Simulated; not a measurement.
# HO (doublet): from Hartree-Fock to the top rungs, cc-pVDZ, part 2 of 2

Gaussian basis; cc-pVDZ, core rule «outside noble gas», up to 1 orbitals frozen.

### Step 12. CASSCF and MRCISD+Q, 7 electrons in 5 orbitals

File in.yaml:

```yaml
crystal:
  periodic: [false, false, false]
  atoms:
    - {symbol: O, position_ang: [0.000000, 0.000000, 0.000000]}
    - {symbol: H, position_ang: [0.000000, 0.000000, 0.979070]}
basis:
  gaussian: {orbitals: cc-pVDZ}
magnetization: {spin_polarized: false, initial_magnetization: 1}
correlation: {method: fic_mrcisd_q, electrons: outside_noble_gas, active_space: {window: {electrons: 7, orbitals: 5}, shells: [{species: H, l: s, shell: 1}, {species: O, l: s, shell: 2}, {species: O, l: p, shell: 2}]}}
```

The run is started by

```
dft run in.yaml --threads 1 --pin off --events-out ev --progress --plain --max-ram 2764MiB --backend cpu
```

Output:

```text
Functional definition: HF
  name "HF"
  cite "Fock, Z. Phys. 61, 126 (1930) doi:10.1007/BF01340294"
  parent pbe
  exchange = exact_x
  correlation = 0
276 factors; integrals over basis functions are off by at most 1.7e-7 eV
mean field evaluation 1: about -2051.0917 eV, gradient 1.3e1 eV
mean field evaluation 2: about -2051.0919 eV, gradient 1.3e1 eV
mean field evaluation 4: about -2051.4546 eV, gradient 1.2e0 eV
mean field evaluation 8: about -2051.4581 eV, gradient 1.7e-4 eV
mean field evaluation 16: about -2051.4581 eV, gradient 1.0e-6 eV
mean field -2051.45812037 eV, -75.3896953954 hartree, gradient 2.4e-6 eV, S^2 0.750000; 2 other end points of the search recorded, 0 dependent functions left out
reference -2051.45812037 eV, -75.3896953954 hartree; 5, 4 occupied and 14, 15 virtual orbitals, 276 factors
state -2052.14405059 eV, -75.4149028661 hartree
contracted CI cycle   1: correlation 0.00000000 eV, 0.0000000000 hartree, residual 2.18e1 eV
contracted CI cycle   2: correlation -3.69194821 eV, -0.1356765942 hartree, residual 3.57e0 eV
contracted CI cycle   3: correlation -3.80640375 eV, -0.1398827578 hartree, residual 7.20e-1 eV
contracted CI cycle   4: correlation -3.81193486 eV, -0.1400860224 hartree, residual 1.71e-1 eV
contracted CI cycle   5: correlation -3.81221758 eV, -0.1400964120 hartree, residual 3.18e-2 eV
contracted CI cycle   6: correlation -3.81222707 eV, -0.1400967610 hartree, residual 6.01e-3 eV
contracted CI cycle   7: correlation -3.81222740 eV, -0.1400967729 hartree, residual 9.64e-4 eV
state -2052.14405059 eV, -75.4149028661 hartree; corrected -2056.08690244 eV, -75.5597999989 hartree
Total energy: -2056.08690244 eV, -75.5597999989 hartree
Checks for a lower state left out: starts, orbital_swaps
```

Wall time 0.46 s (1 thread of AMD EPYC 7R13, shared host).

From the report: 13 determinants; active occupations 2.00, 2.00, 1.98, 1.00, 0.03.

### Step 13. CASSCF and NEVPT2, 7 electrons in 5 orbitals

File in.yaml:

```yaml
crystal:
  periodic: [false, false, false]
  atoms:
    - {symbol: O, position_ang: [0.000000, 0.000000, 0.000000]}
    - {symbol: H, position_ang: [0.000000, 0.000000, 0.979070]}
basis:
  gaussian: {orbitals: cc-pVDZ}
magnetization: {spin_polarized: false, initial_magnetization: 1}
correlation: {method: sc_nevpt2, electrons: outside_noble_gas, active_space: {window: {electrons: 7, orbitals: 5}, shells: [{species: H, l: s, shell: 1}, {species: O, l: s, shell: 2}, {species: O, l: p, shell: 2}]}}
```

The command is unchanged.

Output:

```text
Functional definition: HF
  name "HF"
  cite "Fock, Z. Phys. 61, 126 (1930) doi:10.1007/BF01340294"
  parent pbe
  exchange = exact_x
  correlation = 0
276 factors; integrals over basis functions are off by at most 1.7e-7 eV
mean field evaluation 1: about -2051.0917 eV, gradient 1.3e1 eV
mean field evaluation 2: about -2051.0919 eV, gradient 1.3e1 eV
mean field evaluation 4: about -2051.4546 eV, gradient 1.2e0 eV
mean field evaluation 8: about -2051.4581 eV, gradient 1.7e-4 eV
mean field evaluation 16: about -2051.4581 eV, gradient 1.0e-6 eV
mean field -2051.45812037 eV, -75.3896953954 hartree, gradient 2.4e-6 eV, S^2 0.750000; 2 other end points of the search recorded, 0 dependent functions left out
reference -2051.45812037 eV, -75.3896953954 hartree; 5, 4 occupied and 14, 15 virtual orbitals, 276 factors
state -2052.14405059 eV, -75.4149028661 hartree
state -2052.14405059 eV, -75.4149028661 hartree; corrected -2055.48412592 eV, -75.5376483703 hartree
Total energy: -2055.48412592 eV, -75.5376483703 hartree
Checks for a lower state left out: starts, orbital_swaps
```

It took 0.29 s on 1 thread of AMD EPYC 7R13, shared host.

From the report: 13 determinants; active occupations 2.00, 2.00, 1.98, 1.00, 0.03.

### Step 14. Full CI

File in.yaml:

```yaml
crystal:
  periodic: [false, false, false]
  atoms:
    - {symbol: O, position_ang: [0.000000, 0.000000, 0.000000]}
    - {symbol: H, position_ang: [0.000000, 0.000000, 0.979070]}
basis:
  gaussian: {orbitals: cc-pVDZ}
magnetization: {spin_polarized: false, initial_magnetization: 1}
correlation: {method: fci, electrons: outside_noble_gas}
```

The command is unchanged.

Output:

```text
Functional definition: HF
  name "HF"
  cite "Fock, Z. Phys. 61, 126 (1930) doi:10.1007/BF01340294"
  parent pbe
  exchange = exact_x
  correlation = 0
276 factors; integrals over basis functions are off by at most 1.7e-7 eV
mean field evaluation 1: about -2051.0917 eV, gradient 1.3e1 eV
mean field evaluation 2: about -2051.0919 eV, gradient 1.3e1 eV
mean field evaluation 4: about -2051.4546 eV, gradient 1.2e0 eV
mean field evaluation 8: about -2051.4581 eV, gradient 1.7e-4 eV
mean field evaluation 16: about -2051.4581 eV, gradient 1.0e-6 eV
mean field -2051.45812037 eV, -75.3896953954 hartree, gradient 2.4e-6 eV, S^2 0.750000; 2 other end points of the search recorded, 0 dependent functions left out
1 core orbitals not correlated: weight in the atoms' cores, before any rotation towards them, 1.000 or more for the frozen orbitals, at most 0.000 for the correlated occupied ones
reference -2051.45812037 eV, -75.3896953954 hartree; 4, 3 occupied and 14, 15 virtual orbitals, 276 factors
state -2056.08658966 eV, -75.5597885045 hartree
Total energy: -2056.08658966 eV, -75.5597885045 hartree
```

Wall time 3.6 s (1 thread of AMD EPYC 7R13, shared host).

From the report: 624,320 determinants, symmetry B2.

### Step 15. How many determinants matter

Natural occupations of the FCI state about the gap (report; correlated orbitals 1 to 10): 1.982, 1.974, 1.962, 0.994, 0.030, 0.017, 0.010, 0.007, 0.005, 0.005. The count of effectively unpaired electrons, Σ n²(2 − n)², is 1.01; a single determinant of this spin has 1.

### Step 16. The ladder

The yardstick is full CI for this spin, exact in this basis with these frozen cores. Rows without a time come out of other runs: HF, MP2 and CCSD of CCSD(T), CCSDT of CCSDT(Q), CASSCF and MRCISD of the multireference runs.

Differences are taken before rounding.

```
          method  energy from the lowest RHF (meV)  from FCI (meV)    time
             RHF                               0.0         +4628.5        
             UHF                            -104.8         +4523.7        
            RMP2                           -4169.3          +459.1        
            UMP2                           -4167.1          +461.4        
            CISD                           -4443.7          +184.7  0.47 s
           RCCSD                           -4567.5           +60.9        
           UCCSD                           -4569.0           +59.4        
        RCCSD(T)                           -4615.9           +12.6   0.3 s
        UCCSD(T)                           -4616.7           +11.8  0.35 s
         BCCD(T)                           -4615.8           +12.7  0.45 s
          RCCSDT                           -4621.3            +7.2        
          UCCSDT                           -4622.0            +6.5        
          CISDTQ                           -4625.7            +2.8   1.9 s
       RCCSDT(Q)                           -4628.2            +0.3   2.4 s
       UCCSDT(Q)                           -4628.9            -0.4   2.1 s
         RCCSDTQ                           -4628.4             0.0    15 s
         UCCSDTQ                           -4629.1            -0.7    15 s
  CASSCF valence                            -685.9         +3942.5        
  NEVPT2 valence                           -4026.0          +602.5  0.29 s
  MRCISD valence                           -4498.2          +130.3        
MRCISD+Q valence                           -4628.8            -0.3  0.46 s
             FCI                           -4628.5               0   3.6 s
```

Among the levels timed on like hardware and quicker than the yardstick, those that no quicker one beats, quickest first: NEVPT2 valence (0.29 s, +602.5 meV); RCCSD(T) (0.3 s, +12.6 meV); UCCSD(T) (0.35 s, +11.8 meV); MRCISD+Q valence (0.46 s, -0.3 meV); RCCSDT(Q) (2.4 s, +0.3 meV). Runs this short are mostly start-up, so their order is noise.

With the free atoms at the same levels and basis (separate runs), the atomisation energy is 4.094 eV at FCI, 4.086 eV at RCCSD(T), 4.085 eV at UCCSD(T), 2.800 eV at RHF.

### Step 17. Outcome

The summary covers parts 1 to 2.

```
                         quantity                                                                                                          value
         FCI below the RHF energy                                                                                                     -4.6285 eV
                    RMP2 from FCI                                                                                                     +459.1 meV
                    UMP2 from FCI                                                                                                     +461.4 meV
                   RCCSD from FCI                                                                                                      +60.9 meV
                RCCSD(T) from FCI                                                                                                      +12.6 meV
                UCCSD(T) from FCI                                                                                                      +11.8 meV
               RCCSDT(Q) from FCI                                                                                                       +0.3 meV
               UCCSDT(Q) from FCI                                                                                                       -0.4 meV
          NEVPT2 valence from FCI                                                                                                     +602.5 meV
        MRCISD+Q valence from FCI                                                                                                       -0.3 meV
levels within 1 kcal/mol (43 meV)  RCCSD(T), UCCSD(T), BCCD(T), RCCSDT, UCCSDT, CISDTQ, RCCSDT(Q), UCCSDT(Q), RCCSDTQ, UCCSDTQ, MRCISD+Q valence
                    T1 diagnostic                                                                                                          0.011
   effectively unpaired electrons                                                                                                           1.01
```

RCCSD(T) misses by +12.6 meV, 0.3 % of the correlation energy. One determinant dominates. Of the multireference levels listed MRCISD+Q valence comes nearest in total energy (-0.3 meV), which doesn't show that its space is the better one. These misses are within one basis, not against nature; the frozen cores of restricted and unrestricted runs differ, which can shift their rows.
